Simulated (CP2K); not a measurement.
# C2H6S (dimethyl sulfide) at PBE/DZVP-MOLOPT-SR-GTH (core potential)

Aim: the vertical singlet–triplet gap of C2H6S (dimethyl sulfide) at PBE/DZVP-MOLOPT-SR-GTH (core potential), from 2 runs. 

The results are computed with CP2K 2026.2.

**Measured values to compare with.**

NIST CCCBDB quotes, for the gas: dipole moment 1.5 D.

The results are compared with them further down.

## Step 1: Starting point

The species is C2H6S (9 atoms), meant as a singlet with charge 0. SMILES: `CSC`. Geometry: relaxed at PBE0-D4/def2-TZVP.

Bond lengths: C1–S2 1.795 Å, S2–C3 1.795 Å, C1–H4 1.092 Å, C1–H5 1.090 Å, C1–H6 1.092 Å, C3–H7 1.092 Å, C3–H8 1.090 Å, C3–H9 1.092 Å. Some angles: C1–S2–C3 99.4°, S2–C1–H4 111.2°, S2–C1–H5 107.2°, S2–C1–H6 111.2°, S2–C3–H7 111.2°, S2–C3–H8 107.2°, S2–C3–H9 111.2°, H4–C1–H5 108.7°, H4–C1–H6 109.7°, H5–C1–H6 108.7°.

## Step 2: The energy at PBE/DZVP-MOLOPT-SR-GTH (core potential)

run.inp reads:

```
&force_eval
  method Quickstep
  &dft
    basis_set_file_name BASIS_MOLOPT
    potential_file_name GTH_POTENTIALS
    ! Quickstep
    &qs
      method GPW
      eps_default 1.0E-10
    &end qs
    ! real-space grids
    &mgrid
      cutoff 400
      rel_cutoff 50
      ngrids 4
    &end mgrid
    ! no periodic images
    &poisson
      periodic NONE
      poisson_solver MULTIPOLE
    &end poisson
    ! self-consistent field
    &scf
      scf_guess ATOMIC
      eps_scf 1.0E-06
      max_scf 100
      added_mos 3
      &diagonalization
        algorithm STANDARD
      &end diagonalization
      &mixing
        method DIRECT_P_MIXING
        alpha 0.4
      &end mixing
    &end scf
    &xc
      &xc_functional PBE
      &end xc_functional
    &end xc
    ! extra output
    &print
      &moments
        periodic F
        reference COM
        max_moment 1
      &end moments
      &mo ON
        energies T
        occupation_numbers T
        ndigits 6
        &each
          qs_scf 0
        &end each
        add_last NUMERIC
      &end mo
      &hirshfeld OFF
      &end hirshfeld
    &end print
  &end dft
  ! structure
  &subsys
    ! box in angstrom
    &cell
      abc 9.7 10.5 10.2
      periodic NONE
    &end cell
    &coord
      C     -0.474900     1.046900    -0.732500
      S      0.826500    -0.185400    -0.836000
      C      0.522600    -1.063400     0.700100
      H     -1.461300     0.579200    -0.706700
      H     -0.404700     1.666000    -1.627400
      H     -0.347400     1.684100     0.145100
      H     -0.474300    -1.508800     0.710500
      H      1.262800    -1.861300     0.767400
      H      0.639300    -0.403800     1.562500
    &end coord
    &topology
      &center_coordinates
      &end center_coordinates
    &end topology
    &kind C
      basis_set DZVP-MOLOPT-SR-GTH-q4
      potential GTH-PBE-q4
    &end kind
    &kind S
      basis_set DZVP-MOLOPT-SR-GTH-q6
      potential GTH-PBE-q6
    &end kind
    &kind H
      basis_set DZVP-MOLOPT-SR-GTH-q1
      potential GTH-PBE-q1
    &end kind
  &end subsys
&end force_eval
&global
  project run
  run_type ENERGY
  print_level MEDIUM
&end global
```

Started as:

```bash
$ OMP_NUM_THREADS=1 cp2k.psmp -i run.inp > run.out 2>&1
```

Standard output, cut to the lines that bear on the results:

```text
CP2K| version string:                                       CP2K version 2026.2
[...]
 GLOBAL| Method name                                                        CP2K
[...]
 GLOBAL| Run type                                                         ENERGY
[...]
 DFT| Spin restricted Kohn-Sham (RKS) calculation                            RKS
 DFT| Multiplicity                                                             1
[...]
 DFT| Charge                                                                   0
[...]
 FUNCTIONAL| PBE:
 QS| Method:                                                                 GPW
[...]
 QS| Density cutoff [a.u.]:                                                200.0
[...]
 QS| Relative density cutoff [a.u.]:                                        25.0
[...]
                             - Atoms:                                          9
[...]
                             - Spherical basis functions:                     69
[...]
 Number of electrons:                                                         20
[...]
     1 P_Mix/Diag. 0.40E+00    1.0     0.89823503       -24.2684259649 -2.43E+01
[...]
    12 DIIS/Diag.  0.41E-06    1.1     0.00000037       -25.1426535037 -1.75E-11
  *** SCF run converged in    12 steps ***
[...]
  Overlap energy of the core charge distribution:               0.00000181045602
  Self energy of the core charge distribution:                -59.31241318736490
  Core Hamiltonian energy:                                     16.88623008861980
  Hartree energy:                                              25.20072344066666
  Exchange-correlation energy:                                 -7.91719565606955
  Total energy:                                               -25.14265350369197
[...]
                     Mulliken Population Analysis
 #  Atom  Element  Kind  Atomic population                           Net charge
       1     C        1          4.347008                             -0.347008
       2     S        2          5.824166                              0.175834
       3     C        1          4.347174                             -0.347174
       4     H        3          0.913941                              0.086059
       5     H        3          0.912559                              0.087441
       6     H        3          0.914243                              0.085757
       7     H        3          0.914161                              0.085839
       8     H        3          0.912613                              0.087387
       9     H        3          0.914135                              0.085865
 # Total charge                             20.000000                 -0.000000
[...]
  Dipole moment [Debye]
    X= -0.8873409E+00 Y=  0.1952630E+00 Z=  0.8990828E+00  Total=      1.2782220
 ENERGY| Total FORCE_EVAL ( QS ) energy [hartree]            -25.142653503691974
[...]
```

Wall time 14 s (1 thread of Arm Neoverse V2, shared host); peak memory 0.79 GiB.

## Step 3: The triplet, same level

molecule.inp reads:

```
&FORCE_EVAL
   METHOD QUICKSTEP
   &DFT
      BASIS_SET_FILE_NAME BASIS_MOLOPT
      POTENTIAL_FILE_NAME GTH_POTENTIALS
      MULTIPLICITY 3
      UNRESTRICTED_KOHN_SHAM T
      &QS
         METHOD GPW
         EPS_DEFAULT 1.0E-10
      &END
      # plane-wave cutoff in Ry
      &MGRID
         CUTOFF 400
         REL_CUTOFF 50
         NGRIDS 4
      &END
      # cluster boundary conditions
      &POISSON
         PERIODIC NONE
         POISSON_SOLVER MULTIPOLE
      &END
      &SCF
         SCF_GUESS ATOMIC
         EPS_SCF 1.0E-06
         MAX_SCF 50
         &OT
            MINIMIZER CG
            PRECONDITIONER FULL_SINGLE_INVERSE
         &END
         &OUTER_SCF
            EPS_SCF 1.0E-06
            MAX_SCF 10
         &END
      &END
      &XC
         &XC_FUNCTIONAL PBE
         &END
      &END
      &PRINT
         &MOMENTS
            PERIODIC F
            REFERENCE COM
            MAX_MOMENT 1
         &END
         &MO_CUBES
            NLUMO 5
            NHOMO -1
            WRITE_CUBE F
         &END
         &HIRSHFELD OFF
         &END
      &END
   &END
   # structure
   &SUBSYS
      # box in angstrom
      &CELL
         ABC 9.7 10.5 10.2
         PERIODIC NONE
      &END
      &COORD
         C      4.474350     6.385500     4.399950
         S      5.775750     5.153200     4.296450
         C      5.471850     4.275200     5.832550
         H      3.487950     5.917800     4.425750
         H      4.544550     7.004600     3.505050
         H      4.601850     7.022700     5.277550
         H      4.474950     3.829800     5.842950
         H      6.212050     3.477300     5.899850
         H      5.588550     4.934800     6.694950
      &END
      &KIND C
         BASIS_SET DZVP-MOLOPT-SR-GTH-q4
         POTENTIAL GTH-PBE-q4
      &END
      &KIND S
         BASIS_SET DZVP-MOLOPT-SR-GTH-q6
         POTENTIAL GTH-PBE-q6
      &END
      &KIND H
         BASIS_SET DZVP-MOLOPT-SR-GTH-q1
         POTENTIAL GTH-PBE-q1
      &END
   &END
&END
&GLOBAL
   PROJECT molecule
   RUN_TYPE ENERGY
   PRINT_LEVEL MEDIUM
&END
```

Started as:

```bash
$ OMP_NUM_THREADS=1 cp2k.psmp -i molecule.inp > molecule.out 2>&1
```

Standard output, cut to the lines that bear on the results:

```text
CP2K| version string:                                       CP2K version 2026.2
[...]
 GLOBAL| Method name                                                        CP2K
[...]
 GLOBAL| Run type                                                         ENERGY
[...]
 DFT| Spin unrestricted (spin-polarized) Kohn-Sham calculation               UKS
 DFT| Multiplicity                                                             3
[...]
 DFT| Charge                                                                   0
[...]
 FUNCTIONAL| PBE:
 QS| Method:                                                                 GPW
[...]
 QS| Density cutoff [a.u.]:                                                200.0
[...]
 QS| Relative density cutoff [a.u.]:                                        25.0
[...]
                             - Atoms:                                          9
[...]
                             - Spherical basis functions:                     69
[...]
 Number of electrons:                                                         11
[...]
     1 OT CG       0.80E-01    1.7     0.08560986       -23.4198129343 -2.34E+01
[...]
     6 OT CG       0.15E+00    1.9     0.00000079       -24.9541550266 -1.43E-10
  *** SCF run converged in     6 steps ***
[...]
  Overlap energy of the core charge distribution:               0.00000181045602
  Self energy of the core charge distribution:                -59.31241318736490
  Core Hamiltonian energy:                                     17.10710441582441
  Hartree energy:                                              25.19034907885161
  Exchange-correlation energy:                                 -7.93919714439951
  Total energy:                                               -24.95415502663237
[...]
  Dipole moment [Debye]
    X= -0.7684286E+00 Y=  0.1671852E+00 Z=  0.7787150E+00  Total=      1.1067206
[...]
 HOMO - LUMO gap [eV] :    2.395276
 ENERGY| Total FORCE_EVAL ( QS ) energy [hartree]            -24.954155026632371
[...]
```

It took 2.7 min on 1 thread of Arm Neoverse V2, shared host; peak memory 1 GiB.

## Step 4: Summary of results

Level: PBE/DZVP-MOLOPT-SR-GTH (core potential).

| quantity | value |
| --- | --- |
| singlet: total energy | -25.14265 Eh |
| singlet: dipole moment | 1.28 D |
| singlet: HOMO energy | -4.72 eV |
| singlet: LUMO energy | 0.69 eV |
| singlet: HOMO–LUMO gap | 5.41 eV |
| triplet: total energy | -24.95416 Eh |
| triplet: dipole moment | 1.11 D |
| triplet: HOMO energy (highest over α and β) | 0.17 eV |
| triplet: ⟨S²⟩ | 2.003 |
| vertical energy of the triplet above the singlet | 5.129 eV |

At this shape the triplet lies 5.13 eV (495 kJ/mol) above the singlet. At PBE/DZVP-MOLOPT-SR-GTH: Experiment gives 1.50 D for the dipole moment (NIST CCCBDB), so the computed value is 0.22 D (15 %) too low.
